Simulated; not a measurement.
## Property card for Mg2Si

Mg₂Si:
Space group Fm-3m (No. 225); a = b = c = 6.3644 Å, α = β = γ = 90.00°

| atom | site | symmetry | x | y | z |
|---|---|---|---|---|---|
| Mg | 8c | -43m | 0.2500 | 0.2500 | 0.2500 |
| Si | 4a | m-3m | 0.0000 | 0.0000 | 0.0000 |
(The calculation used a cell of 3 atoms; values per cell refer to that cell.)

Space group Fm-3m (No. 225), fluorite or antifluorite type; conventional cell a = 6.3644 Å, b = 6.3644 Å, c = 6.3644 Å, α = 90.00°, β = 90.00°, γ = 90.00°.

Method: DFT-PBE with PAW potentials. Structure relaxed to zero pressure with the same functional. Other levels are named where they apply.

### Cell and energy

Volume per atom: 21.48 Å³
Density: 1.98 g/cm³
Formation energy from the elements (no fitted shifts): -0.16 eV/atom

### Electronic structure

- Band gap: 0.22 eV (indirect)
- Valence-band maximum: at Γ
- Conduction-band minimum: at X (3 equivalent valleys)
- Smallest direct gap on the standard path: 1.84 eV
- Electron effective mass: 0.19, 0.19, 0.58 mₑ (principal values)
- Weight of the conduction-edge state by species (Voronoi cells): Mg 75 %, Si 25 %
- Hole effective mass, band 1 of 3 at the edge: 0.35 along [100], 8.3 along [110], 0.96 along [111] (mₑ)
- Hole effective mass, band 2 of 3 at the edge: 0.35 along [100], 0.35 along [110], 0.96 along [111] (mₑ)
- Hole effective mass, band 3 of 3 at the edge: 0.14 along [100], 0.10 along [110], 0.094 along [111] (mₑ)
- Weight of the valence-edge state by species (Voronoi cells): Si 70 %, Mg 30 %
- HSE06 gap on the PBE cell: 0.58 eV

### Mechanics

- Bulk modulus (Birch–Murnaghan fit) = 54.1 GPa
- Pressure derivative B′ = 4.0
- Elastic constants (relaxed ions, GPa) = C11 = 116, C12 = 23.1, C44 = 44.8
- Mechanical stability = stable (all eigenvalues of C positive)
- Hill bulk and shear moduli = 54.2 and 45.5 GPa
- Young's modulus = 107 GPa
- Poisson's ratio = 0.17
- Debye temperature from the elastic constants = 566 K

### Dielectric response

- Electronic dielectric constant ε∞ (DFPT): 15.4
- Static dielectric constant ε0 (ions relaxed, cell fixed): 23.4
- Born charges (a third of the trace): Mg +1.86, Si -3.72 e

### Phonons

* **Highest zone-centre frequency (without LO–TO term)**: 273 cm⁻¹
* **Zone-centre stability**: no imaginary mode at Γ
* **Dynamical stability on the path**: stable (no imaginary branch)
* **Zero-point energy**: 40.7 meV/atom
* **Vibrational entropy at 300 K**: 26.4 J/(K·mol of atoms)

### Charges

- Bader charges: Mg +1.48, Si -2.97 e

Measured values beside these (the calculation is for a static lattice, so differences also hold thermal and zero-point effects unless the basis says static lattice):

```tsv
quantity	measured	PBE	basis and source
gap (eV)	0.77	0.22; HSE06 0.58	indirect, Γ–X; temperature not stated; as given in Byungki Ryu, Sungjin Park, Eun-Ae Choi et al., Journal of the Korean Physical Society (2019), arXiv:1905.06140
B₀ (GPa)	55.0	54.1	temperature not stated; sources disagree; as given in M. Råsander, M. A. Moram, The Journal of Chemical Physics (2015), arXiv:1505.02379
C11 (GPa)	121	116	temperature not stated; as given in M. Råsander, M. A. Moram, The Journal of Chemical Physics (2015), arXiv:1505.02379
C12 (GPa)	22.0	23.1	temperature not stated; as given in M. Råsander, M. A. Moram, The Journal of Chemical Physics (2015), arXiv:1505.02379
C44 (GPa)	46.0	44.8	temperature not stated; as given in M. Råsander, M. A. Moram, The Journal of Chemical Physics (2015), arXiv:1505.02379
ΔH_f (eV/atom)	-0.27	-0.16	room temperature; 298 K; as given in Amanda Wang, Ryan Kingsbury, Matthew McDermott et al., Scientific Reports (2021), doi:10.1038/s41598-021-94550-5
```

Symmetry was held in the PBE relaxation. The references are the lowest solids computed at this level, not always the standard phases.

Potentials: the later of the program's two PAW sets.
